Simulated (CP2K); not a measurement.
# C6H6 (fulvene) at BLYP-D3(BJ)/DZVP-MOLOPT-SR-GTH (core potential)

Aim: the vertical ionisation energy of C6H6 (fulvene) at BLYP-D3(BJ)/DZVP-MOLOPT-SR-GTH (core potential), from 2 runs. 

The calculation is run with CP2K 2026.2.

1 further run of the same task is left out (set aside as unsound or not needed).

**Experimental background.**

NIST CCCBDB quotes, for the gas: dipole moment 0.42 D.

The results are compared with them further down.

### Step 1. Starting point

C6H6 has 12 atoms, charge 0, and is taken as a singlet. SMILES: `C=C1C=CC=C1`. The coordinates come from a PBE0-D4/def2-TZVP relaxation.

Bond lengths: C1–C2 1.336 Å, C2–C3 1.465 Å, C3–C4 1.346 Å, C4–C5 1.466 Å, C2–C6 1.465 Å, C5–C6 1.346 Å, C1–H7 1.084 Å, C1–H8 1.084 Å, C3–H9 1.081 Å, C4–H10 1.082 Å, C5–H11 1.082 Å, C6–H12 1.081 Å. Some angles: C1–C2–C3 126.8°, C1–C2–C6 126.8°, C3–C2–C6 106.3°, C2–C3–C4 107.8°, C3–C4–C5 109.0°, C4–C5–C6 109.0°, C2–C6–C5 107.8°, C2–C1–H7 121.3°, C2–C1–H8 121.3°, C2–C3–H9 124.6°.

### Step 2. A single-point energy at BLYP-D3(BJ)/DZVP-MOLOPT-SR-GTH (core potential)

File qs.inp:

```
&GLOBAL
 PROJECT_NAME qs
 RUN_TYPE ENERGY
 PRINT_LEVEL MEDIUM
&END GLOBAL

&FORCE_EVAL
 METHOD Quickstep
 &DFT
  BASIS_SET_FILE_NAME BASIS_MOLOPT
  POTENTIAL_FILE_NAME GTH_POTENTIALS
  &QS
   METHOD GPW
   EPS_DEFAULT 1.0E-10
  &END QS
  &MGRID
   CUTOFF 400
   REL_CUTOFF 50
   NGRIDS 4
  &END MGRID
  &POISSON
   PERIODIC NONE
   POISSON_SOLVER MULTIPOLE
  &END POISSON
  &SCF
   SCF_GUESS ATOMIC
   EPS_SCF 1.0E-06
   MAX_SCF 150
   ADDED_MOS 3
   &DIAGONALIZATION
    ALGORITHM STANDARD
   &END DIAGONALIZATION
   &MIXING
    METHOD BROYDEN_MIXING
    ALPHA 0.2
    NBUFFER 8
   &END MIXING
  &END SCF
  &XC
   &XC_FUNCTIONAL BLYP
   &END XC_FUNCTIONAL
   &VDW_POTENTIAL
    POTENTIAL_TYPE PAIR_POTENTIAL
    &PAIR_POTENTIAL
     TYPE DFTD3(BJ)
     PARAMETER_FILE_NAME dftd3.dat
     REFERENCE_FUNCTIONAL BLYP
     R_CUTOFF 15
    &END PAIR_POTENTIAL
   &END VDW_POTENTIAL
  &END XC
  &PRINT
   &MOMENTS
    PERIODIC F
    REFERENCE COM
    MAX_MOMENT 1
   &END MOMENTS
   &MO ON
    ENERGIES T
    OCCUPATION_NUMBERS T
    NDIGITS 6
    &EACH
     QS_SCF 0
    &END EACH
    ADD_LAST NUMERIC
   &END MO
   &HIRSHFELD OFF
   &END HIRSHFELD
  &END PRINT
 &END DFT
 &SUBSYS
  &CELL
   ABC 10.1 11.4 11.1
   PERIODIC NONE
  &END CELL
  &COORD
   SCALED T
   C    0.41249010   0.36308333   0.59333333
   C    0.46676733   0.45604825   0.53918018
   C    0.55813366   0.54097807   0.59297297
   C    0.58901485   0.62054825   0.50790090
   C    0.51938119   0.59071491   0.39609910
   C    0.44679703   0.49327632   0.41420721
   H    0.34562871   0.30499561   0.54557658
   H    0.43354950   0.34267982   0.68680180
   H    0.59273762   0.53783772   0.68502703
   H    0.65437129   0.69500439   0.51855856
   H    0.52648020   0.64020614   0.31319820
   H    0.38414356   0.44846930   0.35009910
  &END COORD
  &KIND C
   BASIS_SET DZVP-MOLOPT-SR-GTH-q4
   POTENTIAL GTH-BLYP-q4
  &END KIND
  &KIND H
   BASIS_SET DZVP-MOLOPT-SR-GTH-q1
   POTENTIAL GTH-BLYP-q1
  &END KIND
 &END SUBSYS
&END FORCE_EVAL
```

Launch:

```sh
$ OMP_NUM_THREADS=1 cp2k.psmp -i qs.inp > qs.out 2>&1
```

The program printed, cut to the lines that bear on the results:

```text
CP2K| version string:                                       CP2K version 2026.2
[...]
 GLOBAL| Method name                                                        CP2K
[...]
 GLOBAL| Run type                                                         ENERGY
[...]
 DFT| Spin restricted Kohn-Sham (RKS) calculation                            RKS
 DFT| Multiplicity                                                             1
[...]
 DFT| Charge                                                                   0
[...]
 FUNCTIONAL| BECKE88:
 FUNCTIONAL| LYP:
[...]
 QS| Method:                                                                 GPW
[...]
 QS| Density cutoff [a.u.]:                                                200.0
[...]
 QS| Relative density cutoff [a.u.]:                                        25.0
[...]
                             - Atoms:                                         12
[...]
                             - Spherical basis functions:                    108
[...]
 Number of electrons:                                                         30
[...]
     1 NoMix/Diag. 0.20E+00    1.0     0.88058019       -36.3086844555 -3.63E+01
[...]
    21 Broy./Diag. 0.20E+00    1.4     0.00000079       -37.5068365469  1.72E-06
  *** SCF run converged in    21 steps ***
[...]
  Overlap energy of the core charge distribution:               0.00000450053403
  Self energy of the core charge distribution:                -88.56877809964045
  Core Hamiltonian energy:                                     28.25828295025003
  Hartree energy:                                              35.26198041225395
  Exchange-correlation energy:                                -12.43615030631991
  Dispersion energy:                                           -0.02217600398453
  Total energy:                                               -37.50683654690687
[...]
                     Mulliken Population Analysis
 #  Atom  Element  Kind  Atomic population                           Net charge
       1     C        1          4.076098                             -0.076098
       2     C        1          3.971836                              0.028164
       3     C        1          4.056741                             -0.056741
       4     C        1          4.042253                             -0.042253
       5     C        1          4.042628                             -0.042628
       6     C        1          4.056561                             -0.056561
       7     H        2          0.953221                              0.046779
       8     H        2          0.953381                              0.046619
       9     H        2          0.963099                              0.036901
      10     H        2          0.960511                              0.039489
      11     H        2          0.960676                              0.039324
      12     H        2          0.962996                              0.037004
[...]
  Dipole moment [Debye]
    X= -0.2332773E+00 Y= -0.4467132E+00 Z=  0.2538516E+00  Total=      0.5642797
 ENERGY| Total FORCE_EVAL ( QS ) energy [hartree]            -37.506836546906868
[...]
```

Run time: 30 s. Hardware: 1 thread of Arm Neoverse V2, shared host; peak memory 1.8 GiB.

### Step 3. The doublet cation

File molecule.xyz:

```xyz
12

C     -0.818100    -1.597600     0.906600
C     -0.269900    -0.537800     0.305500
C      0.652900     0.430400     0.902600
C      0.964800     1.337500    -0.041700
C      0.261500     0.997400    -1.282700
C     -0.471600    -0.113400    -1.081700
H     -1.493400    -2.259800     0.376500
H     -0.605400    -1.830200     1.944100
H      1.002400     0.394600     1.924400
H      1.624900     2.186300     0.076600
H      0.333200     1.561600    -2.202900
H     -1.104400    -0.624200    -1.793300
```

File gas.inp:

```
&GLOBAL
  PROJECT_NAME gas
  RUN_TYPE ENERGY
  PRINT_LEVEL MEDIUM
&END GLOBAL

&FORCE_EVAL
  METHOD Quickstep
  &DFT
    BASIS_SET_FILE_NAME BASIS_MOLOPT
    POTENTIAL_FILE_NAME GTH_POTENTIALS
    CHARGE 1
    MULTIPLICITY 2
    SPIN_POLARIZED T
    # Quickstep
    &QS
      METHOD GPW
      EPS_DEFAULT 1.0E-10
    &END QS
    &MGRID
      CUTOFF 400
      REL_CUTOFF 50
      NGRIDS 4
    &END MGRID
    # cluster boundary conditions
    &POISSON
      PERIODIC NONE
      POISSON_SOLVER MULTIPOLE
    &END POISSON
    &SCF
      SCF_GUESS ATOMIC
      EPS_SCF 1.0E-06
      MAX_SCF 30
      &OT
        MINIMIZER CG
        PRECONDITIONER FULL_SINGLE_INVERSE
      &END OT
      &OUTER_SCF
        EPS_SCF 1.0E-06
        MAX_SCF 5
      &END OUTER_SCF
    &END SCF
    &XC
      &XC_FUNCTIONAL BLYP
      &END XC_FUNCTIONAL
      &VDW_POTENTIAL
        POTENTIAL_TYPE PAIR_POTENTIAL
        &PAIR_POTENTIAL
          TYPE DFTD3(BJ)
          PARAMETER_FILE_NAME dftd3.dat
          REFERENCE_FUNCTIONAL BLYP
          R_CUTOFF 15
        &END PAIR_POTENTIAL
      &END VDW_POTENTIAL
    &END XC
    # extra output
    &PRINT
      &MOMENTS
        PERIODIC F
        REFERENCE COM
        MAX_MOMENT 1
      &END MOMENTS
      &MO_CUBES
        NLUMO 1
        NHOMO -1
        WRITE_CUBE F
      &END MO_CUBES
      &HIRSHFELD OFF
      &END HIRSHFELD
    &END PRINT
  &END DFT
  # structure
  &SUBSYS
    &CELL
      ABC 10.1 11.4 11.1
      PERIODIC NONE
    &END CELL
    &TOPOLOGY
      COORD_FILE_NAME molecule.xyz
      COORD_FILE_FORMAT XYZ
      &CENTER_COORDINATES
      &END CENTER_COORDINATES
    &END TOPOLOGY
    &KIND C
      BASIS_SET DZVP-MOLOPT-SR-GTH-q4
      POTENTIAL GTH-BLYP-q4
    &END KIND
    &KIND H
      BASIS_SET DZVP-MOLOPT-SR-GTH-q1
      POTENTIAL GTH-BLYP-q1
    &END KIND
  &END SUBSYS
&END FORCE_EVAL
```

Launch:

```sh
$ OMP_NUM_THREADS=1 cp2k.psmp -i gas.inp > gas.out 2>&1
```

The program printed, cut to the lines that bear on the results:

```text
CP2K| version string:                                       CP2K version 2026.2
[...]
 GLOBAL| Method name                                                        CP2K
[...]
 GLOBAL| Run type                                                         ENERGY
[...]
 DFT| Spin unrestricted (spin-polarized) Kohn-Sham calculation               UKS
 DFT| Multiplicity                                                             2
[...]
 DFT| Charge                                                                   1
[...]
 FUNCTIONAL| BECKE88:
 FUNCTIONAL| LYP:
[...]
 QS| Method:                                                                 GPW
[...]
 QS| Density cutoff [a.u.]:                                                200.0
[...]
 QS| Relative density cutoff [a.u.]:                                        25.0
[...]
                             - Atoms:                                         12
[...]
                             - Spherical basis functions:                    108
[...]
 Number of electrons:                                                         15
[...]
     1 OT CG       0.80E-01    2.0     0.07134999       -33.6507398116 -3.37E+01
[...]
     9 OT CG       0.18E+00    2.4     0.00000078       -37.2134834127 -4.33E-10
  *** SCF run converged in     9 steps ***
[...]
  Overlap energy of the core charge distribution:               0.00000450053620
  Self energy of the core charge distribution:                -88.56877809964045
  Core Hamiltonian energy:                                     27.93479816229505
  Hartree energy:                                              35.57188110557174
  Exchange-correlation energy:                                -12.12921307716664
  Dispersion energy:                                           -0.02217600426874
  Total energy:                                               -37.21348341267286
[...]
  Dipole moment [Debye]
    X= -0.1848648E-01 Y= -0.3760914E-01 Z=  0.2278869E-01  Total=      0.0477024
[...]
 HOMO - LUMO gap [eV] :    1.047238
 ENERGY| Total FORCE_EVAL ( QS ) energy [hartree]            -37.213483412672858
[...]
```

Run time: 2.3 min. Hardware: 1 thread of Arm Neoverse V2, shared host; peak memory 1.3 GiB.

### Step 4. Outcome

Level: BLYP-D3(BJ)/DZVP-MOLOPT-SR-GTH (core potential).

```
                                          quantity          value
                        singlet C6H6: total energy   -37.50684 Eh
                       singlet C6H6: dipole moment         0.56 D
                         singlet C6H6: HOMO energy       -4.96 eV
                         singlet C6H6: LUMO energy       -2.38 eV
                       singlet C6H6: HOMO–LUMO gap        2.59 eV
                   singlet C6H6: dispersion energy  -58.22 kJ/mol
                      doublet cation: total energy   -37.21348 Eh
doublet cation: HOMO energy (highest over α and β)      -12.03 eV
 doublet cation: LUMO energy (lowest over α and β)      -10.99 eV
                 doublet cation: dispersion energy  -58.22 kJ/mol
                              doublet cation: ⟨S²⟩          0.758
vertical ionisation energy (to the doublet cation)       7.983 eV
```

The vertical ionisation energy comes to 7.98 eV (770 kJ/mol). −ε(HOMO) before ionisation, 4.96 eV, is 3.02 eV below this ionisation energy. At BLYP-D3(BJ)/DZVP-MOLOPT-SR-GTH: The measured dipole moment is 0.42 D (NIST CCCBDB); the computed value is 0.14 D (34 %) too high.
